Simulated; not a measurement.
# AlNH (doublet): wave-function methods side by side at distance Al1–N2 = 1.912 Å, cc-pVDZ

Aim: climb from Hartree-Fock through coupled cluster and multireference methods for AlNH (doublet) at one geometry and basis, and see what each rung misses.

The runs use an electronic-structure code, Gaussian basis; cc-pVDZ, core rule «outside noble gas», up to 6 orbitals frozen.

The runs, in order: UHF; CCSD(T) on ROHF; CCSD(T) on UHF; BCCD(T) on ROHF; CISD; CCSDT(Q) on ROHF; CCSDT(Q) on UHF; CCSDTQ on ROHF; CASSCF and MRCISD+Q, 3 electrons in 3 orbitals; CASSCF and NEVPT2, 3 electrons in 3 orbitals; CASSCF and MRCISD+Q, 9 electrons in 9 orbitals; CASSCF and NEVPT2, 9 electrons in 9 orbitals.

9 further runs of the same task are left out: 8 for a known fault of the program, 1 that didn't finish.

### Step 1. The geometry

The geometry derives from a PBE0/def2-TZVP stationary point (not a proven minimum). One bond is set to the value named and the two fragments are kept rigid.

3 atoms, charge 0, spin multiplicity 2.

Atoms are counted from 1 here; the program's logs count them from 0.

Bond lengths: Al1–N2 1.912 Å, Al1–H3 1.580 Å. Angles: N2–Al1–H3 180.0°.

As a file:

```
atom   x (Å)   y (Å)    z (Å)
 Al1  0.0000  0.0000   0.1106
  N2  0.0000  0.0000  -1.8014
  H3  0.0000  0.0000   1.6907
```

In the tables R marks a restricted open-shell determinant and U an unrestricted one; 'pair' is the active space of 3 electrons in 3 orbitals; 'valence' is the active space of 9 electrons in 9 orbitals; energies count from the table's Hartree-Fock row.

### Step 2. UHF

in.yaml reads:

```yaml
crystal:
  periodic: [false, false, false]
  atoms:
    - {symbol: Al, position_ang: [0.000000, 0.000000, 0.110635]}
    - {symbol: N, position_ang: [0.000000, 0.000000, -1.801365]}
    - {symbol: H, position_ang: [0.000000, 0.000000, 1.690730]}
basis:
  gaussian: {orbitals: cc-pVDZ}
magnetization: {spin_polarized: true, initial_magnetization: 1}
hamiltonian: {xc: hf}
output: {orbitals: {seedname: orbitals}}
```

On the command line:

```sh
dft run in.yaml --threads 1 --pin off --events-out ev --progress --plain --max-ram 8192MiB --backend cpu
```

Output:

```text
Functional definition: HF
  name "HF"
  cite "Fock, Z. Phys. 61, 126 (1930) doi:10.1007/BF01340294"
  parent pbe
  exchange = exact_x
  correlation = 0
360 factors; integrals over basis functions are off by at most 1.1e-3 eV
mean field evaluation 1: about -8073.0266 eV, gradient 2.2e1 eV
mean field evaluation 2: about -8073.0279 eV, gradient 2.2e1 eV
mean field evaluation 4: about -8076.3367 eV, gradient 2.1e0 eV
mean field evaluation 8: about -8076.3402 eV, gradient 9.6e-1 eV
mean field evaluation 16: about -8077.0003 eV, gradient 1.5e-4 eV
mean field evaluation 32: about -8076.2742 eV, gradient 4.7e0 eV
mean field evaluation 64: about -8075.8861 eV, gradient 4.0e0 eV
mean field evaluation 96: about -8076.2002 eV, gradient 4.3e0 eV
mean field evaluation 128: about -8075.0927 eV, gradient 1.3e0 eV
mean field evaluation 160: about -8075.6433 eV, gradient 1.2e-1 eV
mean field evaluation 192: about -8073.0208 eV, gradient 9.3e-1 eV
mean field evaluation 224: about -8071.7993 eV, gradient 9.4e0 eV
mean field evaluation 256: about -8077.0003 eV, gradient 1.9e-5 eV
mean field -8077.00033952 eV, -296.8242876898 hartree, gradient 1.9e-5 eV, S^2 1.581223; 8 other end points of the search recorded, 0 dependent functions left out
reference -8077.00033952 eV, -296.8242876898 hartree; 11, 10 occupied and 26, 27 virtual orbitals, 360 factors
Total energy: -8077.00033952 eV, -296.8242876898 hartree
```

Run time: 1.4 s. Hardware: 1 thread of AMD EPYC 7R13, shared host.

From the report: ⟨S²⟩ of the determinant 1.581 (pure doublet: 0.75). The determinant is far from a pure spin state, so its energy mixes those of several spin states (harmless only where they are near-degenerate, as at dissociation).

### Step 3. CCSD(T) on ROHF

Edit in.yaml of step 2 so:

```diff
@@ -8,4 +8,3 @@
   gaussian: {orbitals: cc-pVDZ}
-magnetization: {spin_polarized: true, initial_magnetization: 1}
-hamiltonian: {xc: hf}
-output: {orbitals: {seedname: orbitals}}
+magnetization: {spin_polarized: false, initial_magnetization: 1}
+correlation: {method: ccsd_t, electrons: outside_noble_gas}
```

Launched as before.

Output (excerpt; [...] marks lines left out):

```text
Functional definition: HF
  name "HF"
  cite "Fock, Z. Phys. 61, 126 (1930) doi:10.1007/BF01340294"
  parent pbe
[...]
360 factors; integrals over basis functions are off by at most 1.1e-3 eV
[...]
mean field -8076.26330431 eV, -296.7972021457 hartree, gradient 4.2e-6 eV, S^2 0.750000; 9 other end points of the search recorded, 0 dependent functions left out
[...]
determinant -8076.26330431 eV, -296.7972021457 hartree, with singles and doubles -8082.67026910 eV, -297.0326537588 hartree
determinant -8074.42665785 eV, -296.7297066330 hartree, with singles and doubles -8081.11881650 eV, -296.9756389271 hartree
determinant -8073.26174527 eV, -296.6868968852 hartree, with singles and doubles -8078.94572515 eV, -296.8957792931 hartree
determinant -8072.94018060 eV, -296.6750796017 hartree, with singles and doubles -8078.50224313 eV, -296.8794816294 hartree
unrestricted determinant -8077.00033952 eV, -296.8242876898 hartree, S^2 1.5812
6 core orbitals not correlated: weight in the atoms' cores, before any rotation towards them, 1.000 or more for the frozen orbitals, at most 0.000 for the correlated occupied ones
reference -8076.26330431 eV, -296.7972021457 hartree; 5, 4 occupied and 26, 27 virtual orbitals, 360 factors
second order -5.78276700 eV of doubles, -0.06112353 eV of singles
cycle   1  -6.40860854 eV  change   -1.6e-3 eV  update   3.9e-3
[...]
cycle  10  -6.41450915 eV  change    1.1e-5 eV  update   1.1e-5
perturbative correction -0.35986847 eV, -0.0132249222 hartree
Total energy: -8083.03768193 eV, -297.0461559314 hartree
```

Wall time 3.8 s (1 thread of AMD EPYC 7R13, shared host).

From the report: correlation -6.7744 eV; T1 0.055; largest double amplitude 0.11.

### Step 4. CCSD(T) on UHF

Edit in.yaml of step 3 so:

```diff
@@ -8,3 +8,3 @@
   gaussian: {orbitals: cc-pVDZ}
-magnetization: {spin_polarized: false, initial_magnetization: 1}
+magnetization: {spin_polarized: true, initial_magnetization: 1}
 correlation: {method: ccsd_t, electrons: outside_noble_gas}
```

Launched as before.

Output (excerpt; [...] marks lines left out):

```text
Functional definition: HF
  name "HF"
  cite "Fock, Z. Phys. 61, 126 (1930) doi:10.1007/BF01340294"
  parent pbe
[...]
360 factors; integrals over basis functions are off by at most 1.1e-3 eV
[...]
mean field -8077.00033952 eV, -296.8242876898 hartree, gradient 2.3e-6 eV, S^2 1.581223; 26 other end points of the search recorded, 0 dependent functions left out
determinant -8077.00033952 eV, -296.8242876898 hartree, with singles and doubles -8082.64757167 eV, -297.0318196435 hartree
determinant -8076.28629158 eV, -296.7980469120 hartree, with singles and doubles -8082.55708309 eV, -297.0284942496 hartree
determinant -8075.64369896 eV, -296.7744320689 hartree, with singles and doubles -8080.55776587 eV, -296.9550206968 hartree
determinant -8075.30568142 eV, -296.7620101536 hartree, with singles and doubles -8081.09840495 eV, -296.9748888168 hartree
[...]
determinant -8077.00033952 eV, -296.8242876898 hartree, with singles and doubles -8082.70497490 eV, -297.0339291735 hartree
determinant -8076.28629158 eV, -296.7980469120 hartree, with singles and doubles -8082.62284866 eV, -297.0309110896 hartree
determinant -8076.26907999 eV, -296.7974143977 hartree, with singles and doubles -8082.62171055 eV, -297.0308692648 hartree
determinant -8076.26907999 eV, -296.7974143977 hartree, with singles and doubles -8082.64345650 eV, -297.0316684140 hartree
6 core orbitals not correlated: weight in the atoms' cores, before any rotation towards them, 1.000 or more for the frozen orbitals, at most 0.000 for the correlated occupied ones
reference -8077.00033952 eV, -296.8242876898 hartree; 5, 4 occupied and 26, 27 virtual orbitals, 360 factors
second order -4.30175725 eV of doubles, -0.00000000 eV of singles
cycle   1  -5.70463456 eV  change    8.2e-7 eV  update   3.7e-6
perturbative correction -0.25378257 eV, -0.0093263373 hartree
Total energy: -8082.95875665 eV, -297.0432554805 hartree
```

Wall time 8.5 s (1 thread of AMD EPYC 7R13, shared host).

From the report: ⟨S²⟩ of the determinant 1.581 (pure doublet: 0.75); correlation -5.9584 eV; T1 0.108; largest double amplitude 0.14. The determinant is far from a pure spin state, so its energy mixes those of several spin states (harmless only where they are near-degenerate, as at dissociation).

### Step 5. BCCD(T) on ROHF

Edit in.yaml of step 4 so:

```diff
@@ -8,3 +8,3 @@
   gaussian: {orbitals: cc-pVDZ}
-magnetization: {spin_polarized: true, initial_magnetization: 1}
-correlation: {method: ccsd_t, electrons: outside_noble_gas}
+magnetization: {spin_polarized: false, initial_magnetization: 1}
+correlation: {method: bccd_t, electrons: outside_noble_gas}
```

The command is unchanged.

Output (excerpt; [...] marks lines left out):

```text
Functional definition: HF
  name "HF"
  cite "Fock, Z. Phys. 61, 126 (1930) doi:10.1007/BF01340294"
  parent pbe
[...]
360 factors; integrals over basis functions are off by at most 1.1e-3 eV
[...]
mean field -8076.26330431 eV, -296.7972021457 hartree, gradient 4.2e-6 eV, S^2 0.750000; 9 other end points of the search recorded, 0 dependent functions left out
[...]
determinant -8076.26330431 eV, -296.7972021457 hartree, with singles and doubles -8082.67026910 eV, -297.0326537588 hartree
determinant -8074.42665785 eV, -296.7297066330 hartree, with singles and doubles -8081.11881650 eV, -296.9756389271 hartree
determinant -8073.26174527 eV, -296.6868968852 hartree, with singles and doubles -8078.94572515 eV, -296.8957792931 hartree
determinant -8072.94018060 eV, -296.6750796017 hartree, with singles and doubles -8078.50224313 eV, -296.8794816294 hartree
unrestricted determinant -8077.00033952 eV, -296.8242876898 hartree, S^2 1.5812
6 core orbitals not correlated: weight in the atoms' cores, before any rotation towards them, 1.000 or more for the frozen orbitals, at most 0.000 for the correlated occupied ones
reference -8076.26330431 eV, -296.7972021457 hartree; 5, 4 occupied and 26, 27 virtual orbitals, 360 factors
second order -5.78276700 eV of doubles, -0.06112353 eV of singles
cycle   1  -6.29895410 eV  change    1.1e-1 eV  update   5.5e-2
[...]
cycle  16  -6.36546389 eV  change    9.7e-7 eV  update   3.4e-6
perturbative correction -0.38862574 eV, -0.0142817326 hartree
Total energy: -8083.01739395 eV, -297.0454103616 hartree
```

It took 4.1 s on 1 thread of AMD EPYC 7R13, shared host.

From the report: correlation -6.7541 eV; largest double amplitude 0.11.

### Step 6. CISD

Edit in.yaml of step 5 so:

```diff
@@ -9,2 +9,2 @@
 magnetization: {spin_polarized: false, initial_magnetization: 1}
-correlation: {method: bccd_t, electrons: outside_noble_gas}
+correlation: {active_space: {ras: {orbitals: [4, 1, 26], electrons: 9, max_holes: 2, max_particles: 2}, fixed_orbitals: true}}
```

Launched as before.

Output:

```text
Functional definition: HF
  name "HF"
  cite "Fock, Z. Phys. 61, 126 (1930) doi:10.1007/BF01340294"
  parent pbe
  exchange = exact_x
  correlation = 0
360 factors; integrals over basis functions are off by at most 1.1e-3 eV
mean field evaluation 1: about -8073.0767 eV, gradient 3.0e1 eV
mean field evaluation 2: about -8073.0779 eV, gradient 3.0e1 eV
mean field evaluation 4: about -8075.8973 eV, gradient 4.2e0 eV
mean field evaluation 8: about -8076.2627 eV, gradient 1.6e-1 eV
mean field evaluation 16: about -8076.2640 eV, gradient 3.6e-2 eV
mean field evaluation 32: about -8073.2609 eV, gradient 2.6e-1 eV
mean field evaluation 64: about -8074.4262 eV, gradient 2.5e-1 eV
mean field -8076.26330431 eV, -296.7972021457 hartree, gradient 4.2e-6 eV, S^2 0.750000; 8 other end points of the search recorded, 0 dependent functions left out
reference -8076.26330431 eV, -296.7972021457 hartree; 11, 10 occupied and 26, 27 virtual orbitals, 360 factors
state -8082.16665978 eV, -297.0141464578 hartree
Total energy: -8082.16665978 eV, -297.0141464578 hartree
```

Wall time 1.6 s (1 thread of AMD EPYC 7R13, shared host).

From the report: 8,097 determinants.

### Step 7. CCSDT(Q) on ROHF

Edit in.yaml of step 6 so:

```diff
@@ -9,2 +9,2 @@
 magnetization: {spin_polarized: false, initial_magnetization: 1}
-correlation: {active_space: {ras: {orbitals: [4, 1, 26], electrons: 9, max_holes: 2, max_particles: 2}, fixed_orbitals: true}}
+correlation: {method: ccsdt_q, electrons: outside_noble_gas}
```

Same command.

Output (excerpt; [...] marks lines left out):

```text
Functional definition: HF
  name "HF"
  cite "Fock, Z. Phys. 61, 126 (1930) doi:10.1007/BF01340294"
  parent pbe
[...]
660 factors; integrals over basis functions are off by at most 1.4e-7 eV
[...]
mean field -8076.26335139 eV, -296.7972038755 hartree, gradient 4.2e-6 eV, S^2 0.750000; 9 other end points of the search recorded, 0 dependent functions left out
[...]
determinant -8076.26335139 eV, -296.7972038755 hartree, with singles and doubles -8082.67031481 eV, -297.0326554384 hartree
determinant -8074.42672336 eV, -296.7297090406 hartree, with singles and doubles -8081.11886988 eV, -296.9756408889 hartree
determinant -8073.26180703 eV, -296.6868991550 hartree, with singles and doubles -8078.94579349 eV, -296.8957818045 hartree
determinant -8072.94024963 eV, -296.6750821385 hartree, with singles and doubles -8078.50231412 eV, -296.8794842383 hartree
unrestricted determinant -8077.00038754 eV, -296.8242894547 hartree, S^2 1.5812
6 core orbitals not correlated: weight in the atoms' cores, before any rotation towards them, 1.000 or more for the frozen orbitals, at most 0.000 for the correlated occupied ones
reference -8076.26335139 eV, -296.7972038755 hartree; 5, 4 occupied and 26, 27 virtual orbitals, 660 factors
second order -5.78279092 eV of doubles, -0.06112275 eV of singles
cycle   1  -5.88133863 eV  change   -3.6e-2 eV  update   1.7e-1
[...]
cycle  30  -6.82207580 eV  change    4.1e-7 eV  update   2.4e-7
perturbative correction -0.03831891 eV, -0.0014081940 hartree
Total energy: -8083.12374610 eV, -297.0493187311 hartree
```

Run time: 14 s. Hardware: 1 thread of AMD EPYC 7R13, shared host.

From the report: correlation -6.8604 eV; T1 0.056; largest double amplitude 0.15.

### Step 8. CCSDT(Q) on UHF

Edit in.yaml of step 7 so:

```diff
@@ -8,3 +8,3 @@
   gaussian: {orbitals: cc-pVDZ}
-magnetization: {spin_polarized: false, initial_magnetization: 1}
+magnetization: {spin_polarized: true, initial_magnetization: 1}
 correlation: {method: ccsdt_q, electrons: outside_noble_gas}
```

The command is unchanged.

Output (excerpt; [...] marks lines left out):

```text
Functional definition: HF
  name "HF"
  cite "Fock, Z. Phys. 61, 126 (1930) doi:10.1007/BF01340294"
  parent pbe
[...]
660 factors; integrals over basis functions are off by at most 1.4e-7 eV
[...]
mean field -8077.00038754 eV, -296.8242894547 hartree, gradient 2.2e-6 eV, S^2 1.581228; 28 other end points of the search recorded, 0 dependent functions left out
determinant -8077.00038754 eV, -296.8242894547 hartree, with singles and doubles -8082.64761405 eV, -297.0318212012 hartree
determinant -8076.28634879 eV, -296.7980490145 hartree, with singles and doubles -8082.55712564 eV, -297.0284958132 hartree
determinant -8075.64376373 eV, -296.7744344490 hartree, with singles and doubles -8080.55783378 eV, -296.9550231924 hartree
determinant -8075.30574264 eV, -296.7620124033 hartree, with singles and doubles -8081.09845671 eV, -296.9748907189 hartree
[...]
determinant -8076.28634879 eV, -296.7980490145 hartree, with singles and doubles -8082.62289357 eV, -297.0309127402 hartree
determinant -8076.26913244 eV, -296.7974163252 hartree, with singles and doubles -8082.62175835 eV, -297.0308710217 hartree
determinant -8076.26913244 eV, -296.7974163252 hartree, with singles and doubles -8082.64350296 eV, -297.0316701213 hartree
6 core orbitals not correlated: weight in the atoms' cores, before any rotation towards them, 1.000 or more for the frozen orbitals, at most 0.000 for the correlated occupied ones
reference -8077.00038754 eV, -296.8242894547 hartree; 5, 4 occupied and 26, 27 virtual orbitals, 660 factors
second order -4.30176819 eV of doubles, -0.00000000 eV of singles
cycle   1  -4.83629288 eV  change   -5.3e-1 eV  update   1.1e-1
[...]
cycle  28  -6.08380693 eV  change   -4.4e-7 eV  update   4.2e-7
perturbative correction -0.06105554 eV, -0.0022437498 hartree
Total energy: -8083.14525001 eV, -297.0501089854 hartree
```

Run time: 20 s. Hardware: 1 thread of AMD EPYC 7R13, shared host.

From the report: ⟨S²⟩ of the determinant 1.581 (pure doublet: 0.75); correlation -6.1449 eV; T1 0.126; largest double amplitude 0.19. The determinant is far from a pure spin state, so its energy mixes those of several spin states (harmless only where they are near-degenerate, as at dissociation).

### Step 9. CCSDTQ on ROHF

Edit in.yaml of step 8 so:

```diff
@@ -8,3 +8,3 @@
   gaussian: {orbitals: cc-pVDZ}
-magnetization: {spin_polarized: true, initial_magnetization: 1}
-correlation: {method: ccsdt_q, electrons: outside_noble_gas}
+magnetization: {spin_polarized: false, initial_magnetization: 1}
+correlation: {method: ccsdtq, electrons: outside_noble_gas}
```

On the command line:

```sh
dft run in.yaml --threads 2 --pin off --events-out ev --progress --plain --max-ram 24576MiB --backend cuda --devices 0, --max-vram 18GiB
```

Output (excerpt; [...] marks lines left out):

```text
Functional definition: HF
  name "HF"
  cite "Fock, Z. Phys. 61, 126 (1930) doi:10.1007/BF01340294"
  parent pbe
[...]
660 factors; integrals over basis functions are off by at most 1.4e-7 eV
[...]
mean field -8076.26335139 eV, -296.7972038755 hartree, gradient 4.2e-6 eV, S^2 0.750000; 9 other end points of the search recorded, 0 dependent functions left out
[...]
determinant -8076.26335139 eV, -296.7972038755 hartree, with singles and doubles -8082.67031332 eV, -297.0326553837 hartree
determinant -8074.42672336 eV, -296.7297090406 hartree, with singles and doubles -8081.11887006 eV, -296.9756408957 hartree
determinant -8073.26180703 eV, -296.6868991550 hartree, with singles and doubles -8078.94579239 eV, -296.8957817642 hartree
determinant -8072.94024963 eV, -296.6750821385 hartree, with singles and doubles -8078.50231257 eV, -296.8794841816 hartree
unrestricted determinant -8077.00038754 eV, -296.8242894547 hartree, S^2 1.5812
6 core orbitals not correlated: weight in the atoms' cores, before any rotation towards them, 1.000 or more for the frozen orbitals, at most 0.000 for the correlated occupied ones
reference -8076.26335139 eV, -296.7972038755 hartree; 5, 4 occupied and 26, 27 virtual orbitals, 660 factors
second order -5.78279092 eV of doubles, -0.06112275 eV of singles
cycle   1  -5.88134086 eV  change   -3.6e-2 eV  update   1.7e-1
[...]
cycle  30  -6.86472959 eV  change   -8.6e-8 eV  update   9.0e-7
Total energy: -8083.12808098 eV, -297.0494780349 hartree
```

Wall time 28 s (1 × H100 (card shared with other runs) with 2 threads of AMD EPYC 7R13, shared host); peak host memory 0.87 GiB.

From the report: correlation -6.8647 eV; T1 0.054; largest double amplitude 0.15.

### Step 10. CASSCF and MRCISD+Q, 3 electrons in 3 orbitals

Edit in.yaml of step 9 so:

```diff
@@ -9,2 +9,2 @@
 magnetization: {spin_polarized: false, initial_magnetization: 1}
-correlation: {method: ccsdtq, electrons: outside_noble_gas}
+correlation: {method: fic_mrcisd_q, electrons: outside_noble_gas, active_space: {window: {electrons: 3, orbitals: 3}}}
```

On the command line:

```sh
dft run in.yaml --threads 1 --pin off --events-out ev --progress --plain --max-ram 8192MiB --backend cpu
```

Output (excerpt; [...] marks lines left out):

```text
Functional definition: HF
  name "HF"
  cite "Fock, Z. Phys. 61, 126 (1930) doi:10.1007/BF01340294"
  parent pbe
[...]
360 factors; integrals over basis functions are off by at most 1.1e-3 eV
[...]
mean field -8076.26330431 eV, -296.7972021457 hartree, gradient 4.2e-6 eV, S^2 0.750000; 8 other end points of the search recorded, 0 dependent functions left out
reference -8076.26330431 eV, -296.7972021457 hartree; 11, 10 occupied and 26, 27 virtual orbitals, 360 factors
state -8077.24516283 eV, -296.8332847808 hartree
contracted CI cycle   1: correlation 0.00000000 eV, 0.0000000000 hartree, residual 1.91e1 eV
contracted CI cycle   2: correlation -4.80869860 eV, -0.1767164142 hartree, residual 3.69e0 eV
contracted CI cycle   3: correlation -5.06294731 eV, -0.1860598817 hartree, residual 1.19e0 eV
contracted CI cycle   4: correlation -5.09555698 eV, -0.1872582650 hartree, residual 4.30e-1 eV
contracted CI cycle   5: correlation -5.10039318 eV, -0.1874359923 hartree, residual 1.81e-1 eV
contracted CI cycle   6: correlation -5.10113260 eV, -0.1874631654 hartree, residual 7.32e-2 eV
contracted CI cycle   7: correlation -5.10125632 eV, -0.1874677122 hartree, residual 2.83e-2 eV
contracted CI cycle   8: correlation -5.10127611 eV, -0.1874684393 hartree, residual 1.11e-2 eV
contracted CI cycle   9: correlation -5.10127887 eV, -0.1874685406 hartree, residual 4.75e-3 eV
contracted CI cycle  10: correlation -5.10127936 eV, -0.1874685586 hartree, residual 2.04e-3 eV
contracted CI cycle  11: correlation -5.10127945 eV, -0.1874685621 hartree, residual 8.38e-4 eV
contracted CI cycle  12: correlation -5.10127947 eV, -0.1874685628 hartree, residual 3.85e-4 eV
state -8077.24516283 eV, -296.8332847808 hartree; corrected -8082.91381868 eV, -297.0416040408 hartree
Total energy: -8082.91381868 eV, -297.0416040408 hartree
```

It took 1.7 s on 1 thread of AMD EPYC 7R13, shared host.

From the report: 9 determinants; active occupations 1.81, 1.00, 0.19.

(Part 1 of 2 ends here.)
